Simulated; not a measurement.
# How well does each level of theory give the magnetic moment of corundum Cr2O3?

Reference value: 2.48 μB (measured, temperature not stated, site moment of the metal atom, spin plus orbital, antiferromagnet, our sources range from 2.44 to 2.76; as tabulated in Tran et al. (2020), arXiv:2004.04543).

```json
[
 {"level (code)": "LDA", "value (μB)": "1.88", "cell (Å³/atom)": "8.86", "difference (μB)": "-0.60"},
 {"level (code)": "PBE", "value (μB)": "2.22", "cell (Å³/atom)": "9.72", "difference (μB)": "-0.26"},
 {"level (code)": "PBE-D3(BJ)", "value (μB)": "2.19", "cell (Å³/atom)": "9.55", "difference (μB)": "-0.29"},
 {"level (code)": "PBE+U", "value (μB)": "2.46", "cell (Å³/atom)": "10.09", "difference (μB)": "-0.02"},
 {"level (code)": "HSE06", "value (μB)": "2.42", "cell (Å³/atom)": "9.61", "difference (μB)": "-0.06"}
]
```

The levels aren't ranked against this reference (sources at odds).

Computed moments are spin moments: for ferromagnetic elements the cell's total per atom, else within a sphere about the site; measured ones can hold an orbital part. A site moment depends on how space is shared out among the atoms: with smooth weights in place of the spheres, the same runs give 2.04 μB (LDA), 2.38 μB (PBE) and 2.58 μB (HSE06), so the small differences in the table don't show that a level is accurate. Other magnetic orders were not compared. Spin-polarised runs: LDA (opposed moments), PBE (opposed moments), PBE-D3(BJ) (opposed moments), PBE+U (opposed moments), HSE06 (opposed moments). PBE+U takes U_eff Cr 3.7 eV. Each level is taken at its own relaxed cell. Cutoffs and k meshes differ between the levels. The program's density-functional and Hartree–Fock values are scalar-relativistic unless marked +SOC, with PAW data made under PBE.

Differences are worked out from the printed values.

The program is a code for electronic structure.
